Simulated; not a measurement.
**C₃H₄S: one molecule under many settings**

How do the results and run time of C₃H₄S respond when the settings are drawn wide?

The runs use an electronic-structure code, Gaussian basis; the settings change from run to run.

### 1 The relaxed structure

An earlier PBE0-D4 in a triple-zeta def2 set relaxation fixed the geometry.

SMILES `C=CC=S`, 8 atoms, charge 0, spin multiplicity 1.

Atoms are counted from 1 here; the program's logs count them from 0.

Bond lengths: C1–C2 1.336 Å, C1–H5 1.085 Å, C1–H6 1.083 Å, C2–C3 1.442 Å, C2–H7 1.086 Å, C3–S4 1.618 Å, C3–H8 1.093 Å. Angles: C2–C1–H5 121.1°, C2–C1–H6 121.8°, H5–C1–H6 117.2°, C1–C2–C3 121.8°, C1–C2–H7 121.3°, C3–C2–H7 116.8°, C2–C3–S4 125.2°, C2–C3–H8 114.9°, S4–C3–H8 119.9°.

### 2 SPW92/STO-3G

Set apart from the defaults: the search for lower states set to full.

in.yaml

```yaml
crystal:
  periodic: [false, false, false]
  atoms:
    - {symbol: C, position_ang: [-0.385492, 1.026449, -0.622892]}
    - {symbol: C, position_ang: [-0.460374, -0.162887, -0.019144]}
    - {symbol: C, position_ang: [0.702007, -0.804455, 0.544053]}
    - {symbol: S, position_ang: [0.704656, -2.239293, 1.290780]}
    - {symbol: H, position_ang: [0.560047, 1.552217, -0.709585]}
    - {symbol: H, position_ang: [-1.259244, 1.507520, -1.045644]}
    - {symbol: H, position_ang: [-1.403986, -0.692289, 0.069852]}
    - {symbol: H, position_ang: [1.634686, -0.244264, 0.436880]}
basis:
  gaussian: {orbitals: STO-3G}
hamiltonian: {xc: {name: SPW92}}
scf: {lower_state_search: full}
output: {forces: true}
```

Launch:

```console
$ dft run in.yaml --threads 2 --pin off --events-out ev --progress --plain --max-ram 4352MiB
```

The log of the run:

```text
Functional definition: SPW92
  name "SPW92"
  cite "Dirac, Proc. Camb. Phil. Soc. 26, 376 (1930) doi:10.1017/S0305004100016108"
  cite "Slater, Phys. Rev. 81, 385 (1951) doi:10.1103/PhysRev.81.385"
  cite "Perdew & Wang, Phys. Rev. B 45, 13244 (1992) doi:10.1103/PhysRevB.45.13244"
  exchange = slater_x
  correlation = pw_c
358 factors; integrals over basis functions are off by at most 4.0e-5 eV
mean field evaluation 1: about -13782.8662 eV, gradient 5.0e0 eV
mean field evaluation 2: about -13782.7638 eV, gradient 5.0e0 eV
mean field evaluation 4: about -13782.8057 eV, gradient 3.8e0 eV
mean field evaluation 8: about -13782.8549 eV, gradient 2.8e-2 eV
mean field -13782.85492756 eV, -506.5105762332 hartree, gradient 8.6e-6 eV, S^2 0.000000; 0 other end points of the search recorded, 0 dependent functions left out
the calculation of the forces begins
reference -13782.85494554 eV, -506.5105768940 hartree; 19, 19 occupied and 9, 9 virtual orbitals, 358 factors
Total energy: -13782.85494554 eV, -506.5105768940 hartree
Atom 0 at    -0.385492     1.026449    -0.622892 Å, force    -0.178785     0.359311    -0.222169 eV/Å
Atom 1 at    -0.460374    -0.162887    -0.019144 Å, force     0.033374     0.003643     0.004766 eV/Å
Atom 2 at     0.702007    -0.804455     0.544053 Å, force     0.395589    -0.730238     0.457856 eV/Å
Atom 3 at     0.704656    -2.239293     1.290780 Å, force    -0.081182    -0.583545     0.287468 eV/Å
Atom 4 at     0.560047     1.552217    -0.709585 Å, force     0.521498     0.280703    -0.043052 eV/Å
Atom 5 at    -1.259244     1.507520    -1.045644 Å, force    -0.504404     0.343814    -0.278379 eV/Å
Atom 6 at    -1.403986    -0.692289     0.069852 Å, force    -0.649340    -0.285132     0.019999 eV/Å
Atom 7 at     1.634686    -0.244264     0.436880 Å, force     0.463249     0.611442    -0.226488 eV/Å
Dipole moment:    -0.046132     0.213219    -0.119998 e Å
```

It took 0.45 s on 2 threads of Arm Neoverse V1, shared host.

Largest force 0.948 eV/Å, dipole 1.20 D.

### 3 wB97X/def2-SVP

This run has the search for lower states set to off.

in.yaml: that of step 2 with these lines changed.

```diff
@@ -12,5 +12,5 @@
 basis:
-  gaussian: {orbitals: STO-3G}
-hamiltonian: {xc: {name: SPW92}}
-scf: {lower_state_search: full}
+  gaussian: {orbitals: def2-SVP}
+hamiltonian: {xc: {name: wB97X}}
+scf: {lower_state_search: off}
 output: {forces: true}
```

The command is unchanged.

The log of the run:

```text
Functional definition: wB97X
  name "wB97X"
  cite "Chai & Head-Gordon, J. Chem. Phys. 128, 084106 (2008) doi:10.1063/1.2834918"
  cite "Becke, J. Chem. Phys. 107, 8554 (1997) doi:10.1063/1.475007"
  parameter omega = 0.3/bohr
  parameter cx = 0.157706
  parameter cx1 = 0.726479
  parameter cx2 = 1.04760
  parameter cx3 = -5.70635
  parameter cx4 = 13.2794
  parameter css1 = -4.33879
  parameter css2 = 18.2308
  parameter css3 = -31.7430
  parameter css4 = 17.2901
  parameter cos1 = 2.37031
  parameter cos2 = -11.3995
  parameter cos3 = 6.58405
  parameter cos4 = -3.78132
  # The coefficients of nought are those of the uniform gas.
  exchange = spin_sum(e_x_unif_sr(omega)*poly(b97_u_x, 1 - cx, cx1, cx2, cx3, cx4)) + cx*exact_x_sr(omega)
      + exact_x_lr(omega)
  correlation = spin_sum(e_c_pw_same_spin*poly(b97_u_same, 1, css1, css2, css3, css4))
      + integral(e_c_pw_opposite_spin*poly(b97_u_opposite, 1, cos1, cos2, cos3, cos4))
these checks for a lower state are left out or cut short: stability, starts, cluster_reference, orbital_swaps, neighbouring_geometries, increment
803 factors; integrals over basis functions are off by at most 1.5e-3 eV
221 factors; integrals over basis functions are off by at most 1.2e-5 eV
mean field evaluation 1: about -14002.0031 eV, gradient 2.2e1 eV
mean field evaluation 2: about -14002.8567 eV, gradient 1.4e1 eV
mean field evaluation 4: about -14003.3802 eV, gradient 1.3e0 eV
mean field evaluation 8: about -14003.5000 eV, gradient 3.8e-2 eV
mean field evaluation 16: about -14003.5000 eV, gradient 2.3e-5 eV
mean field -14003.50003937 eV, -514.6191345336 hartree, gradient 2.5e-6 eV, S^2 0.000000; 0 other end points of the search recorded, 0 dependent functions left out
the calculation of the forces begins
reference -14003.50001619 eV, -514.6191336818 hartree; 19, 19 occupied and 61, 61 virtual orbitals, 803 factors
Total energy: -14003.50001619 eV, -514.6191336818 hartree
Atom 0 at    -0.385492     1.026449    -0.622892 Å, force    -0.032479    -0.109893     0.050741 eV/Å
Atom 1 at    -0.460374    -0.162887    -0.019144 Å, force    -0.221155     0.271102    -0.184595 eV/Å
Atom 2 at     0.702007    -0.804455     0.544053 Å, force     0.233106    -0.538998     0.326298 eV/Å
Atom 3 at     0.704656    -2.239293     1.290780 Å, force     0.008990     0.041384    -0.019727 eV/Å
Atom 4 at     0.560047     1.552217    -0.709585 Å, force     0.319742     0.177796    -0.029375 eV/Å
Atom 5 at    -1.259244     1.507520    -1.045644 Å, force    -0.300777     0.158471    -0.141775 eV/Å
Atom 6 at    -1.403986    -0.692289     0.069852 Å, force    -0.310418    -0.167906     0.025965 eV/Å
Atom 7 at     1.634686    -0.244264     0.436880 Å, force     0.302992     0.168045    -0.027532 eV/Å
Dipole moment:    -0.089264     0.501360    -0.278367 e Å
Checks for a lower state left out: stability, starts, cluster_reference, orbital_swaps, neighbouring_geometries, increment
```

It took 2.4 s on 2 threads of Arm Neoverse V1, shared host.

Largest force 0.672 eV/Å, dipole 2.79 D.

### 4 wB97X/cc-pVTZ-DK

in.yaml: that of step 3 with these lines changed.

```diff
@@ -12,5 +12,3 @@
 basis:
-  gaussian: {orbitals: def2-SVP}
+  gaussian: {orbitals: cc-pVTZ-DK}
 hamiltonian: {xc: {name: wB97X}}
-scf: {lower_state_search: off}
-output: {forces: true}
```

Same command.

The log of the run:

```text
Functional definition: wB97X
  name "wB97X"
  cite "Chai & Head-Gordon, J. Chem. Phys. 128, 084106 (2008) doi:10.1063/1.2834918"
  cite "Becke, J. Chem. Phys. 107, 8554 (1997) doi:10.1063/1.475007"
  parameter omega = 0.3/bohr
  parameter cx = 0.157706
  parameter cx1 = 0.726479
  parameter cx2 = 1.04760
  parameter cx3 = -5.70635
  parameter cx4 = 13.2794
  parameter css1 = -4.33879
  parameter css2 = 18.2308
  parameter css3 = -31.7430
  parameter css4 = 17.2901
  parameter cos1 = 2.37031
  parameter cos2 = -11.3995
  parameter cos3 = 6.58405
  parameter cos4 = -3.78132
  # The coefficients of nought are those of the uniform gas.
  exchange = spin_sum(e_x_unif_sr(omega)*poly(b97_u_x, 1 - cx, cx1, cx2, cx3, cx4)) + cx*exact_x_sr(omega)
      + exact_x_lr(omega)
  correlation = spin_sum(e_c_pw_same_spin*poly(b97_u_same, 1, css1, css2, css3, css4))
      + integral(e_c_pw_opposite_spin*poly(b97_u_opposite, 1, cos1, cos2, cos3, cos4))
1021 factors; their error is unknown
245 factors; integrals over basis functions are off by at most 1.2e-5 eV
mean field evaluation 1: about -14039.6559 eV, gradient 2.9e1 eV
mean field evaluation 2: about -14040.6836 eV, gradient 2.0e1 eV
mean field evaluation 4: about -14041.6882 eV, gradient 1.6e0 eV
mean field evaluation 8: about -14041.7038 eV, gradient 5.0e-2 eV
mean field evaluation 16: about -14041.6977 eV, gradient 4.7e-5 eV
mean field -14041.69772180 eV, -516.0228734715 hartree, gradient 2.1e-5 eV, S^2 0.000000; 0 other end points of the search recorded, 0 dependent functions left out
reference -14041.69769387 eV, -516.0228724451 hartree; 19, 19 occupied and 161, 161 virtual orbitals, 1021 factors
Total energy: -14041.69769387 eV, -516.0228724451 hartree
Relativity: scalar
```

Run time: 7 s. Hardware: 2 threads of Arm Neoverse V1, shared host; peak memory 0.45 GiB.

### 5 BLYP/def2-mTZVP

Options: charge +1, multiplicity 2, D3(BJ) with three-body dispersion, high accuracy.

in.yaml: that of step 4 with these lines changed.

```diff
@@ -12,3 +12,7 @@
 basis:
-  gaussian: {orbitals: cc-pVTZ-DK}
-hamiltonian: {xc: {name: wB97X}}
+  gaussian: {orbitals: def2-mTZVP}
+total_charge: 1
+magnetization: {spin_polarized: true, initial_magnetization: 1}
+hamiltonian: {xc: {name: BLYP}, dispersion: d3bjatm}
+accuracy: high
+output: {forces: true}
```

Same command.

The log of the run:

```text
Functional definition: BLYP
  name "BLYP"
  cite "Becke, Phys. Rev. A 38, 3098 (1988) doi:10.1103/PhysRevA.38.3098"
  cite "Lee, Yang & Parr, Phys. Rev. B 37, 785 (1988) doi:10.1103/PhysRevB.37.785"
  parameter beta = 0.0042
  parameter a = 0.04918
  parameter b = 0.132
  parameter c = 0.2533
  parameter d = 0.349
  exchange = b88_x(beta = beta)
  correlation = lyp_c(a = a, b = b, c = c, d = d)
1864 factors; integrals over basis functions are off by at most 4.0e-9 eV
mean field evaluation 1: about -13967.2148 eV, gradient 7.9e1 eV
mean field evaluation 2: about -13707.6501 eV, gradient 1.9e2 eV
mean field evaluation 4: about -13982.6697 eV, gradient 5.1e1 eV
mean field evaluation 8: about -14001.5353 eV, gradient 7.4e-1 eV
mean field evaluation 16: about -14001.5364 eV, gradient 2.3e-4 eV
mean field evaluation 32: about -14001.3544 eV, gradient 1.4e0 eV
mean field -14001.53637835 eV, -514.5469713222 hartree, gradient 2.8e-8 eV, S^2 0.756408; 3 other end points of the search recorded, 0 dependent functions left out
the calculation of the forces begins
reference -14001.53643123 eV, -514.5469732653 hartree; 19, 18 occupied and 72, 73 virtual orbitals, 1864 factors
Total energy: -14001.89237347 eV, -514.5600539016 hartree
Atom 0 at    -0.385492     1.026449    -0.622892 Å, force     0.378684     0.899855    -0.393199 eV/Å
Atom 1 at    -0.460374    -0.162887    -0.019144 Å, force    -0.179219    -1.329528     0.656112 eV/Å
Atom 2 at     0.702007    -0.804455     0.544053 Å, force    -0.561551     1.448389    -0.864184 eV/Å
Atom 3 at     0.704656    -2.239293     1.290780 Å, force     0.222219    -1.157155     0.645687 eV/Å
Atom 4 at     0.560047     1.552217    -0.709585 Å, force     0.109493     0.183656    -0.073933 eV/Å
Atom 5 at    -1.259244     1.507520    -1.045644 Å, force    -0.167595     0.060782    -0.064679 eV/Å
Atom 6 at    -1.403986    -0.692289     0.069852 Å, force    -0.188481    -0.001908    -0.036275 eV/Å
Atom 7 at     1.634686    -0.244264     0.436880 Å, force     0.386450    -0.104092     0.130470 eV/Å
Dipole moment:     0.047446     0.231503    -0.111029 e Å
```

Wall time 7 s (2 threads of Arm Neoverse V1, shared host).

Largest force 1.778 eV/Å, ⟨S²⟩ 0.756.

### 6 B97M-V/aug-pcseg-2

Set apart from the defaults: unrestricted orbitals.

in.yaml: that of step 5 with these lines changed.

```diff
@@ -12,7 +12,4 @@
 basis:
-  gaussian: {orbitals: def2-mTZVP}
-total_charge: 1
-magnetization: {spin_polarized: true, initial_magnetization: 1}
-hamiltonian: {xc: {name: BLYP}, dispersion: d3bjatm}
-accuracy: high
-output: {forces: true}
+  gaussian: {orbitals: aug-pcseg-2}
+magnetization: {spin_polarized: true, initial_magnetization: 0}
+hamiltonian: {xc: {name: B97M-V}}
```

Same command.

The log of the run:

```text
Functional definition: B97M-V
  name "B97M-V"
  cite "Mardirossian & Head-Gordon, J. Chem. Phys. 142, 074111 (2015) doi:10.1063/1.4907719"
  cite "Becke, J. Chem. Phys. 107, 8554 (1997) doi:10.1063/1.475007"
  cite "Vydrov & Van Voorhis, J. Chem. Phys. 133, 244103 (2010) doi:10.1063/1.3521275"
  # Of w^i u^j: cxij and so on, Table III.
  parameter cx00 = 1.000
  parameter cx01 = 1.308
  parameter cx02 = 1.901
  parameter cx10 = 0.416
  parameter cx11 = 3.070
  parameter css00 = 1.000
  parameter css02 = -1.855
  parameter css10 = -5.668
  parameter css32 = -20.497
  parameter css42 = -20.364
  parameter cos00 = 1.000
  parameter cos01 = 1.573
  parameter cos03 = -6.298
  parameter cos10 = 2.535
  parameter cos32 = -6.427
  parameter b = 6.0
  parameter c = 0.01
  gx(w, u) = cx00 + cx01*u + cx02*u^2 + (cx10 + cx11*u)*w
  gss(w, u) = css00 + css02*u^2 + css10*w + (css32*w^3 + css42*w^4)*u^2
  gos(w, u) = cos00 + cos01*u + cos03*u^3 + cos10*w + cos32*w^3*u^2
  exchange = spin_sum(e_x_unif_s*gx(b97_w, b97_u_x))
  correlation = spin_sum(e_c_pw_mod_same_spin*gss(b97_w, b97_u_same))
      + integral(e_c_pw_mod_opposite_spin*gos(b97_w_opposite, b97_u_opposite)) + vv10(b, c)
1178 factors; their error is unknown
mean field evaluation 1: about -13994.9250 eV, gradient 5.1e1 eV
mean field evaluation 2: about -13952.7359 eV, gradient 9.6e1 eV
mean field evaluation 4: about -14008.4296 eV, gradient 1.1e1 eV
mean field evaluation 8: about -14009.2250 eV, gradient 3.2e-1 eV
mean field evaluation 16: about -14009.1739 eV, gradient 3.9e-4 eV
mean field -14009.17385550 eV, -514.8276434306 hartree, gradient 8.9e-5 eV, S^2 0.000000; 1 other end points of the search recorded, 0 dependent functions left out
reference -14009.17394971 eV, -514.8276468926 hartree; 19, 19 occupied and 261, 261 virtual orbitals, 1178 factors
Total energy: -14009.17394971 eV, -514.8276468926 hartree
```

Run time: 31 s. Hardware: 2 threads of Arm Neoverse V1, shared host; peak memory 0.58 GiB.

⟨S²⟩ 0.000.

(Continued in part 2 of 2.)
